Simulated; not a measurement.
**CH₆AlB: one molecule under many settings**

Aim: run CH₆AlB under a spread of inputs, and see what each costs and gives.

Computed with an electronic-structure code, Gaussian basis. Level: the settings change from run to run.

1 further run of the same task is left out (it didn't finish).

### Step 1. The molecule

The geometry comes from an earlier relaxation with PBE0-D4 in a triple-zeta def2 set; it is a stationary point, not always the lowest conformer.

SMILES `[BH2][AlH][CH3]`, 9 atoms, charge 0, spin multiplicity 1.

Atoms are counted from 1 here; the program's logs count them from 0.

Bond lengths: B1–Al2 2.119 Å, B1–H4 1.201 Å, B1–H5 1.201 Å, Al2–C3 1.960 Å, Al2–H6 1.599 Å, C3–H7 1.092 Å, C3–H8 1.096 Å, C3–H9 1.095 Å. Angles: Al2–B1–H4 123.0°, Al2–B1–H5 123.2°, H4–B1–H5 113.8°, B1–Al2–C3 123.3°, B1–Al2–H6 119.0°, C3–Al2–H6 117.7°, Al2–C3–H7 114.1°, Al2–C3–H8 109.7°, Al2–C3–H9 110.6°, H7–C3–H8 107.7°, H7–C3–H9 108.2°, H8–C3–H9 106.2°.

### Step 2. r2SCAN50/cc-pVTZ

Set apart from the defaults: charge +1, multiplicity 2, density fitting with cc-pVTZ-jkfit, D3(BJ) dispersion.

Input file in.yaml:

```yaml
crystal:
  periodic: [false, false, false]
  atoms:
    - {symbol: B, position_ang: [-1.018265, 0.948464, -1.467905]}
    - {symbol: Al, position_ang: [0.409747, 0.578717, 0.053711]}
    - {symbol: C, position_ang: [0.499923, -1.100868, 1.059714]}
    - {symbol: H, position_ang: [-0.826947, 0.683392, -2.624015]}
    - {symbol: H, position_ang: [-2.090519, 1.447237, -1.256135]}
    - {symbol: H, position_ang: [1.482963, 1.712110, 0.400573]}
    - {symbol: H, position_ang: [-0.322875, -1.788466, 0.853700]}
    - {symbol: H, position_ang: [1.435582, -1.622189, 0.826597]}
    - {symbol: H, position_ang: [0.518890, -0.904498, 2.136761]}
basis:
  gaussian: {orbitals: cc-pVTZ, fitting: {mean_field: cc-pVTZ-jkfit}}
total_charge: 1
magnetization: {spin_polarized: true, initial_magnetization: 1}
hamiltonian: {xc: {name: r2SCAN50}, dispersion: d3bj}
output: {forces: true}
```

Run with:

```
dft run in.yaml --threads 2 --pin off --events-out ev --progress --plain --max-ram 4352MiB
```

The program printed:

```text
Warning: the engine holds no damping parameters fitted to this dispersion correction and functional, so the run takes those fitted to r2scan50 beside the three-body term, which d3bj leaves out (hamiltonian.dispersion, under Limitations)
Functional definition: r2SCAN50
  name "r2SCAN50"
  cite "Bursch, Neugebauer, Ehlert & Grimme, J. Chem. Phys. 156, 134105 (2022) doi:10.1063/5.0086040"
  cite "Furness, Kaplan, Ning, Perdew & Sun, J. Phys. Chem. Lett. 11, 8208 (2020) doi:10.1021/acs.jpclett.0c02405"
  cite "Furness, Kaplan, Ning, Perdew & Sun, J. Phys. Chem. Lett. 11, 9248 (2020) doi:10.1021/acs.jpclett.0c03077"
  parent r2scan
  parameter a = 0.5
  parameter k0 = 0.174
  parameter k1 = 0.065
  parameter a1 = 4.9479
  exchange = (1 - a)*r2scan_x(k0 = k0, k1 = k1, a1 = a1) + a*exact_x
  correlation = r2scan_c
459 factors; integrals over basis functions are off by at most 7.4e-1 eV
mean field evaluation 1: about -8387.4320 eV, gradient 4.1e1 eV
mean field evaluation 2: about -8383.4612 eV, gradient 4.2e1 eV
mean field evaluation 4: about -8395.5047 eV, gradient 1.7e0 eV
mean field evaluation 8: about -8395.5618 eV, gradient 1.7e-1 eV
mean field evaluation 16: about -8395.5651 eV, gradient 3.0e-3 eV
mean field evaluation 32: about -8395.5359 eV, gradient 1.0e0 eV
mean field -8395.56506801 eV, -308.5313255308 hartree, gradient 2.9e-5 eV, S^2 0.768910; 2 other end points of the search recorded, 0 dependent functions left out
the calculation of the forces begins
reference -8395.56507790 eV, -308.5313258945 hartree; 15, 14 occupied and 163, 164 virtual orbitals, 459 factors
Total energy: -8395.61160079 eV, -308.5330355793 hartree
Atom 0 at    -1.018265     0.948464    -1.467905 Å, force    -2.479666     0.535753    -2.581692 eV/Å
Atom 1 at     0.409747     0.578717     0.053711 Å, force     2.245897    -0.268476     2.216798 eV/Å
Atom 2 at     0.499923    -1.100868     1.059714 Å, force    -0.735571    -1.114092    -0.154955 eV/Å
Atom 3 at    -0.826947     0.683392    -2.624015 Å, force     0.938104    -0.283559     0.663740 eV/Å
Atom 4 at    -2.090519     1.447237    -1.256135 Å, force     0.631756    -0.096159     0.995403 eV/Å
Atom 5 at     1.482963     1.712110     0.400573 Å, force    -0.553551     0.154779    -0.593313 eV/Å
Atom 6 at    -0.322875    -1.788466     0.853700 Å, force     0.316656     0.155055     0.143486 eV/Å
Atom 7 at     1.435582    -1.622189     0.826597 Å, force    -0.194699     0.424841    -0.320058 eV/Å
Atom 8 at     0.518890    -0.904498     2.136761 Å, force    -0.168926     0.491857    -0.369408 eV/Å
Dipole moment:    -0.324985     0.199343    -0.408637 e Å
```

It took 12 s on 2 threads of Arm Neoverse V1, shared host.

Largest force 3.620 eV/Å, ⟨S²⟩ 0.769.

### Step 3. r2SCANh/def2-mTZVPP

Set apart from the defaults: multiplicity 3, relativity set to none.

Edit in.yaml of step 2 so:

```diff
@@ -13,6 +13,5 @@
 basis:
-  gaussian: {orbitals: cc-pVTZ, fitting: {mean_field: cc-pVTZ-jkfit}}
-total_charge: 1
-magnetization: {spin_polarized: true, initial_magnetization: 1}
-hamiltonian: {xc: {name: r2SCAN50}, dispersion: d3bj}
+  gaussian: {orbitals: def2-mTZVPP}
+magnetization: {spin_polarized: true, initial_magnetization: 2}
+hamiltonian: {xc: {name: r2SCANh}, pseudopotentials: {relativity: none}}
 output: {forces: true}
```

Same command.

The program printed:

```text
Functional definition: r2SCANh
  name "r2SCANh"
  cite "Bursch, Neugebauer, Ehlert & Grimme, J. Chem. Phys. 156, 134105 (2022) doi:10.1063/5.0086040"
  cite "Furness, Kaplan, Ning, Perdew & Sun, J. Phys. Chem. Lett. 11, 8208 (2020) doi:10.1021/acs.jpclett.0c02405"
  cite "Furness, Kaplan, Ning, Perdew & Sun, J. Phys. Chem. Lett. 11, 9248 (2020) doi:10.1021/acs.jpclett.0c03077"
  parent r2scan
  parameter a = 0.1
  parameter k0 = 0.174
  parameter k1 = 0.065
  parameter a1 = 4.9479
  exchange = (1 - a)*r2scan_x(k0 = k0, k1 = k1, a1 = a1) + a*exact_x
  correlation = r2scan_c
839 factors; integrals over basis functions are off by at most 1.2e-3 eV
mean field evaluation 1: about -8394.5391 eV, gradient 3.9e1 eV
mean field evaluation 2: about -8385.1248 eV, gradient 4.9e1 eV
mean field evaluation 4: about -8402.5382 eV, gradient 2.3e0 eV
mean field evaluation 8: about -8402.6379 eV, gradient 1.1e-1 eV
mean field evaluation 16: about -8402.6382 eV, gradient 2.0e-4 eV
mean field -8402.63818236 eV, -308.7912576890 hartree, gradient 5.5e-5 eV, S^2 2.009422; 0 other end points of the search recorded, 0 dependent functions left out
the calculation of the forces begins
reference -8402.63820044 eV, -308.7912583533 hartree; 16, 14 occupied and 74, 76 virtual orbitals, 839 factors
Total energy: -8402.63820044 eV, -308.7912583533 hartree
Atom 0 at    -1.018265     0.948464    -1.467905 Å, force    -1.377224     0.349353    -1.463164 eV/Å
Atom 1 at     0.409747     0.578717     0.053711 Å, force     0.363794    -0.054434     0.364941 eV/Å
Atom 2 at     0.499923    -1.100868     1.059714 Å, force    -0.206013    -0.159933    -0.123410 eV/Å
Atom 3 at    -0.826947     0.683392    -2.624015 Å, force     1.054483    -0.398632     0.339657 eV/Å
Atom 4 at    -2.090519     1.447237    -1.256135 Å, force     0.319966     0.034628     1.130553 eV/Å
Atom 5 at     1.482963     1.712110     0.400573 Å, force    -0.171805     0.002881    -0.160528 eV/Å
Atom 6 at    -0.322875    -1.788466     0.853700 Å, force     0.058138     0.028765     0.019737 eV/Å
Atom 7 at     1.435582    -1.622189     0.826597 Å, force    -0.008362     0.069128    -0.082526 eV/Å
Atom 8 at     0.518890    -0.904498     2.136761 Å, force    -0.032976     0.128243    -0.025259 eV/Å
Dipole moment:     0.329055    -0.246996     0.439271 e Å
```

It took 4.7 s on 2 threads of Arm Neoverse V1, shared host.

Largest force 2.040 eV/Å, dipole 2.89 D, ⟨S²⟩ 2.009.

### Step 4. CAM-B3LYP/aug-cc-pVTZ

Options: charge +1, multiplicity 2, D4 dispersion.

Edit in.yaml of step 3 so:

```diff
@@ -13,5 +13,6 @@
 basis:
-  gaussian: {orbitals: def2-mTZVPP}
-magnetization: {spin_polarized: true, initial_magnetization: 2}
-hamiltonian: {xc: {name: r2SCANh}, pseudopotentials: {relativity: none}}
+  gaussian: {orbitals: aug-cc-pVTZ}
+total_charge: 1
+magnetization: {spin_polarized: true, initial_magnetization: 1}
+hamiltonian: {xc: {name: CAM-B3LYP}, dispersion: d4}
 output: {forces: true}
```

The command is unchanged.

The program printed:

```text
Functional definition: CAM-B3LYP
  name "CAM-B3LYP"
  cite "Yanai, Tew & Handy, Chem. Phys. Lett. 393, 51 (2004) doi:10.1016/j.cplett.2004.06.011"
  cite "Iikura, Tsuneda, Yanai & Hirao, J. Chem. Phys. 115, 3540 (2001) doi:10.1063/1.1383587"
  cite "Becke, Phys. Rev. A 38, 3098 (1988) doi:10.1103/PhysRevA.38.3098"
  cite "Lee, Yang & Parr, Phys. Rev. B 37, 785 (1988) doi:10.1103/PhysRevB.37.785"
  cite "Vosko, Wilk & Nusair, Can. J. Phys. 58, 1200 (1980) doi:10.1139/p80-159"
  parameter alpha = 0.19
  parameter beta = 0.46
  parameter omega = 0.33/bohr
  parameter ac = 0.81
  # Exact exchange under (alpha + beta erf(omega r))/r, Becke's under what is left of 1/r.
  exchange = (1 - alpha - beta)*b88_x + beta*b88_x_sr(omega) + alpha*exact_x + beta*exact_x_lr(omega)
  correlation = (1 - ac)*vwn5_c + ac*lyp_c
1171 factors; their error is unknown
547 factors; integrals over basis functions are off by at most 2.9e-5 eV
mean field evaluation 1: about -8385.1598 eV, gradient 5.0e1 eV
mean field evaluation 2: about -8377.8352 eV, gradient 5.3e1 eV
mean field evaluation 4: about -8396.7763 eV, gradient 2.2e0 eV
mean field evaluation 8: about -8396.8465 eV, gradient 2.6e-1 eV
mean field evaluation 16: about -8396.8440 eV, gradient 3.8e-3 eV
mean field evaluation 32: about -8396.8112 eV, gradient 1.5e0 eV
mean field -8396.84396093 eV, -308.5783239788 hartree, gradient 4.4e-5 eV, S^2 0.760407; 2 other end points of the search recorded, 0 dependent functions left out
the calculation of the forces begins
reference -8396.84409561 eV, -308.5783289282 hartree; 15, 14 occupied and 265, 266 virtual orbitals, 1171 factors
Total energy: -8396.92693781 eV, -308.5813733229 hartree
Atom 0 at    -1.018265     0.948464    -1.467905 Å, force    -2.208912     0.435825    -2.276161 eV/Å
Atom 1 at     0.409747     0.578717     0.053711 Å, force     2.021476    -0.125795     1.930865 eV/Å
Atom 2 at     0.499923    -1.100868     1.059714 Å, force    -0.711885    -1.025909    -0.173305 eV/Å
Atom 3 at    -0.826947     0.683392    -2.624015 Å, force     0.896303    -0.278232     0.533900 eV/Å
Atom 4 at    -2.090519     1.447237    -1.256135 Å, force     0.514648    -0.045211     0.947235 eV/Å
Atom 5 at     1.482963     1.712110     0.400573 Å, force    -0.486723     0.158805    -0.534432 eV/Å
Atom 6 at    -0.322875    -1.788466     0.853700 Å, force     0.144138     0.027049     0.090662 eV/Å
Atom 7 at     1.435582    -1.622189     0.826597 Å, force    -0.004275     0.321448    -0.369588 eV/Å
Atom 8 at     0.518890    -0.904498     2.136761 Å, force    -0.164770     0.532018    -0.149175 eV/Å
Dipole moment:    -0.298700     0.178094    -0.372672 e Å
```

It took 34 s on 2 threads of Arm Neoverse V1, shared host; peak memory 1.3 GiB.

Largest force 3.202 eV/Å, ⟨S²⟩ 0.760.

### Step 5. CAM-B3LYP/cc-pVTZ-DK

Set apart from the defaults: D3(BJ) with three-body dispersion, relativity set to scalar.

Edit in.yaml of step 4 so:

```diff
@@ -13,6 +13,3 @@
 basis:
-  gaussian: {orbitals: aug-cc-pVTZ}
-total_charge: 1
-magnetization: {spin_polarized: true, initial_magnetization: 1}
-hamiltonian: {xc: {name: CAM-B3LYP}, dispersion: d4}
-output: {forces: true}
+  gaussian: {orbitals: cc-pVTZ-DK}
+hamiltonian: {xc: {name: CAM-B3LYP}, dispersion: d3bjatm, pseudopotentials: {relativity: scalar}}
```

Same command.

The program printed:

```text
Functional definition: CAM-B3LYP
  name "CAM-B3LYP"
  cite "Yanai, Tew & Handy, Chem. Phys. Lett. 393, 51 (2004) doi:10.1016/j.cplett.2004.06.011"
  cite "Iikura, Tsuneda, Yanai & Hirao, J. Chem. Phys. 115, 3540 (2001) doi:10.1063/1.1383587"
  cite "Becke, Phys. Rev. A 38, 3098 (1988) doi:10.1103/PhysRevA.38.3098"
  cite "Lee, Yang & Parr, Phys. Rev. B 37, 785 (1988) doi:10.1103/PhysRevB.37.785"
  cite "Vosko, Wilk & Nusair, Can. J. Phys. 58, 1200 (1980) doi:10.1139/p80-159"
  parameter alpha = 0.19
  parameter beta = 0.46
  parameter omega = 0.33/bohr
  parameter ac = 0.81
  # Exact exchange under (alpha + beta erf(omega r))/r, Becke's under what is left of 1/r.
  exchange = (1 - alpha - beta)*b88_x + beta*b88_x_sr(omega) + alpha*exact_x + beta*exact_x_lr(omega)
  correlation = (1 - ac)*vwn5_c + ac*lyp_c
1022 factors; their error is unknown
288 factors; integrals over basis functions are off by at most 1.5e-5 eV
mean field evaluation 1: about -8414.0389 eV, gradient 4.6e1 eV
mean field evaluation 2: about -8414.5587 eV, gradient 4.1e1 eV
mean field evaluation 4: about -8418.8595 eV, gradient 8.9e-1 eV
mean field evaluation 8: about -8418.8906 eV, gradient 3.1e-1 eV
mean field evaluation 16: about -8418.8907 eV, gradient 3.1e-5 eV
mean field -8418.89074181 eV, -309.3885282324 hartree, gradient 3.1e-5 eV, S^2 0.000000; 0 other end points of the search recorded, 0 dependent functions left out
reference -8418.89088299 eV, -309.3885334208 hartree; 15, 15 occupied and 163, 163 virtual orbitals, 1022 factors
Total energy: -8418.99614587 eV, -309.3924017602 hartree
Relativity: scalar
```

It took 2.5 s on 2 threads of Arm Neoverse V1, shared host.

### Step 6. CCSD/def2-SVP

This run has a point charge of -1.00 e beside it, the search for lower states set to full.

Edit in.yaml of step 5 so:

```diff
@@ -13,3 +13,5 @@
 basis:
-  gaussian: {orbitals: cc-pVTZ-DK}
-hamiltonian: {xc: {name: CAM-B3LYP}, dispersion: d3bjatm, pseudopotentials: {relativity: scalar}}
+  gaussian: {orbitals: def2-SVP, point_charges: [{charge: -1.00, position_ang: [6.208, -0.737, 0.396]}]}
+hamiltonian: {xc: {name: HF}}
+correlation: {method: ccsd}
+scf: {lower_state_search: full}
```

Same command.

The program printed:

```text
Functional definition: HF
  name "HF"
  cite "Fock, Z. Phys. 61, 126 (1930) doi:10.1007/BF01340294"
  parent pbe
  exchange = exact_x
  correlation = 0
763 factors; integrals over basis functions are off by at most 1.4e-3 eV
mean field evaluation 1: about -8373.4851 eV, gradient 2.4e1 eV
mean field evaluation 2: about -8373.4868 eV, gradient 2.4e1 eV
mean field evaluation 4: about -8375.3764 eV, gradient 2.3e0 eV
mean field evaluation 8: about -8375.4009 eV, gradient 4.2e-4 eV
mean field evaluation 16: about -8375.4004 eV, gradient 2.3e-1 eV
mean field -8375.40085266 eV, -307.7903042847 hartree, gradient 1.8e-6 eV, S^2 0.000000; 0 other end points of the search recorded, 0 dependent functions left out
7 core orbitals not correlated: weight in the atoms' cores, before any rotation towards them, 1.000 or more for the frozen orbitals, at most 0.000 for the correlated occupied ones
reference -8375.40085266 eV, -307.7903042847 hartree; 8, 8 occupied and 61, 61 virtual orbitals, 763 factors
second order -7.95496895 eV of doubles, -0.00000000 eV of singles
cycle   1  -8.94786064 eV  change   -9.9e-1 eV  update   7.1e-2
cycle   2  -9.29165409 eV  change   -3.4e-1 eV  update   2.4e-2
cycle   3  -9.31746476 eV  change   -2.6e-2 eV  update   7.8e-3
cycle   4  -9.31614603 eV  change    1.3e-3 eV  update   3.2e-3
cycle   5  -9.31555047 eV  change    6.0e-4 eV  update   1.5e-3
cycle   6  -9.31546900 eV  change    8.1e-5 eV  update   6.0e-4
cycle   7  -9.31546469 eV  change    4.3e-6 eV  update   2.1e-4
cycle   8  -9.31550095 eV  change   -3.6e-5 eV  update   8.4e-5
cycle   9  -9.31550287 eV  change   -1.9e-6 eV  update   2.5e-5
cycle  10  -9.31549536 eV  change    7.5e-6 eV  update   9.1e-6
Total energy: -8384.71634802 eV, -308.1326424249 hartree
```

It took 1.1 s on 2 threads of Arm Neoverse V1, shared host.

T1 0.010.

[end of part 1 of 2]
